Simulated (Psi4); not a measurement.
# SO2 (sulfur dioxide): CASSCF(6,7)/6-31G(d) (density fitting, density fitting for correlation, spherical functions, nat orbs yes, sweep point 5)

What is the energy change on altering one bond length of SO2 (sulfur dioxide) at CASSCF(6,7)/6-31G* (density fitting, density fitting for correlation, spherical functions, nat orbs yes, sweep point 5)? 

The calculation is run with Psi4 1.11.

2 further runs of the same task are left out: 2 that didn't finish.

**What is known from experiment.**

In its ground state SO$_2$ is a bent molecule with two equivalent, short S–O bonds of multiple-bond character, whose motions are a symmetric stretch $\nu_1$, a bend $\nu_2$ and an antisymmetric stretch $\nu_3$.

For the ground state, FTIR absorption of 1000 µL/L SO$_2$ in SF$_6$ at about atmospheric pressure has its characteristic peak at $1360$ cm$^{-1}$ [2]. The source calls this the symmetrical stretch [2], but the position is that of $\nu_3$; $\nu_1$ lies well below it. The monomer in its stable site in solid argon at 10 K has $\nu_3$ at $1355.0$ cm$^{-1}$ [3], and the small difference may come from the matrix.

Most of the values here are for the excited $\tilde{C}\,^1B_2$ state. Its 0–0 origin, from rotationally resolved UV spectra of earlier work, is $42573.450 \pm 0.004$ cm$^{-1}$ (uncertainties for this state are $2\sigma$) [1]. This origin includes the change in zero-point energy, which puts it roughly 700 cm$^{-1}$ below the difference between the potential minima. The same earlier work gives $\nu_2 = 377.483 \pm 0.004$ cm$^{-1}$, and a Coriolis-deperturbed fit based on earlier data gives $\nu_1 = 960.047 \pm 0.019$ cm$^{-1}$ [1].

IR-UV double resonance fluorescence in a supersonic jet places the $\nu_3$ fundamental at $212.576 \pm 0.006$ cm$^{-1}$ and the deperturbed levels $(0,0,3)$ and $(0,0,5)$ at $890.943 \pm 0.011$ and $1595.795 \pm 0.013$ cm$^{-1}$ [1]. The step from one to three quanta is thus 678 cm$^{-1}$, more than three times the fundamental, so no harmonic ladder describes this mode. Combination levels include $(0,1,1)$ at $582.196 \pm 0.010$ cm$^{-1}$, also deperturbed, and $(1,0,1)$ at $1261.311 \pm 0.007$ cm$^{-1}$ [1].

The effective rotational constants of the $\tilde{C}$ zero-point level, again from earlier work, are $A = 1.15050 \pm 0.00009$, $B = 0.34751 \pm 0.00005$ and $C = 0.26537 \pm 0.00004$ cm$^{-1}$ [1]. With one quantum of $\nu_3$ they become $1.1474 \pm 0.0016$, $0.3444 \pm 0.0005$ and $0.2614 \pm 0.0004$ cm$^{-1}$ [1].

In the absorption band between 190 and 220 nm, trace SO$_2$ in SF$_6$ has a peak at $205.79$ nm, located from the common zero of first-derivative spectra taken with an excimer lamp [4]. It is a single vibronic feature and not a vertical excitation energy.

Double ionisation of an effusive jet by $40.81$ eV photons, followed by electron and ion coincidences, yields O$_2^+$ + S$^+$ with an onset at about $35.3$ eV and peak intensity at about $36.2$ eV [5]. The channel arises from dication states in the region of $^3B_1$, $^1B_1$ and $^1B_2$, and its onset is well above the thermodynamic threshold for ground-state products [5].

Sources

[1] "Observation of b$_2$ symmetry vibrational levels of the SO$_2$ $\tilde{\mbox{C}}$ $^1$B$_2$ state: Vibrational level staggering, Coriolis interactions, and rotation-vibration constants" (2016, arXiv:1604.06817)
[2] "Electrochemical and Infrared Absorption Spectroscopy Detection of SF6 Decomposition Products" (2017, doi:10.3390/s17112627)
[3] "Structure and IR Spectroscopic Properties of HNCO Complexes with SO2 Isolated in Solid Argon" (2021, doi:10.3390/molecules26216441)
[4] "Application of Excimer Lamp in Quantitative Detection of SF6 Decomposition Component SO2" (2021, doi:10.3390/s21248165)
[5] "Abiotic molecular oxygen production -- ionic pathway from sulphur dioxide" (2021, arXiv:2108.12672)

This is context; the session makes no direct comparison.

## (1) The structure to begin with

SO2 has 3 atoms, charge 0, and is taken as a singlet. As SMILES, `O=S=O`. Geometry: relaxed at PBE0-D4/def2-TZVP.

Bond lengths: O1–S2 1.431 Å, S2–O3 1.431 Å. Angles: O1–S2–O3 118.9°.

## (2) The energy at CASSCF(6,7)/6-31G(d) (density fitting, density fitting for correlation, spherical functions, nat orbs yes, sweep point 5)

Input file o2s.py:

```python
import psi4

psi4.set_memory('1600 MB')
psi4.set_num_threads(1)
psi4.core.set_output_file('psi4.out', False)

mol = psi4.geometry("""
0 1
O     -0.974420     0.645900    -0.459510
S      0.269520     0.357380     0.186790
O      0.704900    -1.003280     0.272720
symmetry c1
""")

psi4.set_options({
    'basis': '6-31G*',
    'puream': True,
    'scf_type': 'df',
    'restricted_docc': [13],
    'active': [7],
    'mcscf_type': 'df',
    'mcscf_maxiter': 80,
    'mcscf_r_convergence': 0.0001,
    'mcscf_e_convergence': 1e-06,
    'nat_orbs': True,
})

result = psi4.energy("casscf")
print('E =', round(result, 9))
for k, v in sorted(psi4.core.scalar_variables().items()):
    print(f'{k:45s} {v:18.10f}')
```

Command:

```
$ python o2s.py
```

psi4.out, cut to the lines that bear on the results:

```text
[...]
  Running in c1 symmetry.
[...]
  Nuclear repulsion =  108.393821834018610
[...]
  Multiplicity = 1
[...]
  Nalpha       = 16
  Nbeta        = 16
[...]
    Number of basis functions: 46
[...]
   @DF-RHF iter   1:  -547.03882247103843   -1.30401e-01   1.18063e-02 ADIIS/DIIS
[...]
   @DF-RHF iter  12:  -547.16446680470722   -3.41061e-13   3.21390e-09 DIIS
[...]
    Orbital Energies [Eh]
    ---------------------
    Doubly Occupied:
       1A    -92.184142     2A    -20.627063     3A    -20.627033
       4A     -9.172351     5A     -6.854902     6A     -6.853949
       7A     -6.851520     8A     -1.506871     9A     -1.400463
      10A     -0.867448    11A     -0.694365    12A     -0.692867
      13A     -0.663749    14A     -0.534920    15A     -0.512029
      16A     -0.488831
[...]
   @DF-MCSCF Final Energy: -547.254913717859495
[...]
   ==> Energetics <==
    SCF energy =         -547.164466804707217
    Total MCSCF energy = -547.254913717859495
[...]
 Multipole Moments:
 ------------------------------------------------------------------------------------
     Multipole            Electronic (a.u.)      Nuclear  (a.u.)        Total (a.u.)
 ------------------------------------------------------------------------------------
 L = 1.  Multiply by 2.5417464519 to convert [e a0] to [Debye]
 Dipole X            :          0.4599594            0.0041056            0.4640650
 Dipole Y            :          0.5026345            0.0045215            0.5071560
 Dipole Z            :          0.0000000            0.0000000            0.0000000
 Magnitude           :                                                    0.6874326
[...]
```

Standard output:

```text
E = -547.254913715
CI CORRELATION ENERGY                              -0.0904469100
CI ROOT 0 CORRELATION ENERGY                       -0.0904469100
CI ROOT 0 TOTAL ENERGY                           -547.2549137147
CI TOTAL ENERGY                                  -547.2549137147
CURRENT CORRELATION ENERGY                         -0.0904469100
CURRENT ENERGY                                   -547.2549137147
CURRENT REFERENCE ENERGY                         -547.1644668047
DD SOLVATION ENERGY                                 0.0000000000
DETCI AVG DVEC NORM                                 0.0000809826
FCI CORRELATION ENERGY                             -0.0904469100
FCI TOTAL ENERGY                                 -547.2549137147
HF KINETIC ENERGY                                 546.7139825407
HF POTENTIAL ENERGY                             -1093.8784493454
HF TOTAL ENERGY                                  -547.1644668047
HF VIRIAL RATIO                                     2.0008239853
MCSCF TOTAL ENERGY                               -547.2549137147
NUCLEAR REPULSION ENERGY                          108.3938218340
ONE-ELECTRON ENERGY                              -970.0515707194
PCM POLARIZATION ENERGY                             0.0000000000
PE ENERGY                                           0.0000000000
SCF ITERATION ENERGY                             -547.1644668047
SCF ITERATIONS                                     12.0000000000
SCF TOTAL ENERGY                                 -547.1644668047
TWO-ELECTRON ENERGY                               314.4932820806
```

Run time: 32 s. Hardware: 1 thread of Intel Xeon at 2.70GHz, shared host; peak memory 0.23 GiB.

## (3) The distorted shape

Input file run.py:

```python
import psi4

psi4.set_memory('1600 MB')
psi4.set_num_threads(1)
psi4.set_output_file('output.dat', False)

geom = psi4.geometry("""
O     -1.596390     0.790160    -0.782660
S      0.269520     0.357380     0.186790
O      0.704900    -1.003280     0.272720
symmetry c1
""")

psi4.set_options({
    'reference': 'rhf',
    'puream': True,
    'scf_type': 'df',
    'restricted_docc': [13],
    'active': [7],
    'mcscf_type': 'df',
    'mcscf_maxiter': 80,
    'mcscf_r_convergence': 0.0001,
    'mcscf_e_convergence': 1e-06,
    'nat_orbs': True,
})

e = psi4.energy('casscf/6-31G*')
print('E =', round(e, 9))
```

Command:

```
$ python run.py
```

output.dat, cut to the lines that bear on the results:

```text
[...]
  Running in c1 symmetry.
[...]
  Nuclear repulsion =   89.794390198632897
[...]
  Multiplicity = 1
[...]
  Nalpha       = 16
  Nbeta        = 16
[...]
    Number of basis functions: 46
[...]
   @DF-RHF iter   1:  -546.49213090742728   -5.58249e-01   1.80291e-02 ADIIS/DIIS
[...]
   @DF-RHF iter  20:  -546.97018029030676   -6.82121e-13   2.49871e-09 DIIS
[...]
    Orbital Energies [Eh]
    ---------------------
    Doubly Occupied:
       1A    -92.142548     2A    -20.692271     3A    -20.612936
       4A     -9.143810     5A     -6.825000     6A     -6.824952
       7A     -6.820154     8A     -1.495820     9A     -1.195439
      10A     -0.917075    11A     -0.684303    12A     -0.670546
      13A     -0.620777    14A     -0.484637    15A     -0.480782
      16A     -0.409248
[...]
      Warning! Maxstep = 1.18, scaling to 0.50
   @DF-MCSCF  2:   -547.117868460205   -4.7655e-02  8.32e-03  0.00e+00   12    1  TS
[...]
   @DF-MCSCF Final Energy: -547.146158104644883
[...]
   ==> Energetics <==
    SCF energy =         -546.970180290306757
    Total MCSCF energy = -547.146158104644883
[...]
 Multipole Moments:
 ------------------------------------------------------------------------------------
     Multipole            Electronic (a.u.)      Nuclear  (a.u.)        Total (a.u.)
 ------------------------------------------------------------------------------------
 L = 1.  Multiply by 2.5417464519 to convert [e a0] to [Debye]
 Dipole X            :          0.4269355            0.0070468            0.4339824
 Dipole Y            :          0.6088588            0.0039131            0.6127718
 Dipole Z            :          0.0000000           -0.0000000            0.0000000
 Magnitude           :                                                    0.7508862
[...]
```

On the terminal:

```text
E = -547.146157881
```

Wall time 20 s (1 thread of Intel Xeon at 2.70GHz, shared host); peak memory 0.23 GiB.

## (4) Results

At CASSCF(6,7)/6-31G* (density fitting, density fitting for correlation, spherical functions, nat orbs yes, sweep point 5):

| quantity | value |
| --- | --- |
| first shape: total energy | -547.25491 Eh |
| first shape: dipole moment (correlated density) | 1.75 D |
| distorted shape: total energy | -547.14616 Eh |
| distorted shape: dipole moment (correlated density) | 1.91 D |
| energy change with the O1–S2 bond stretched from 1.431 to 2.147 Å | 2.959 eV |

In words: With the O1–S2 bond stretched from 1.431 to 2.147 Å the energy rises by 2.96 eV (68 kcal/mol). The first shape isn't relaxed at this level, so the change isn't measured from a minimum. 
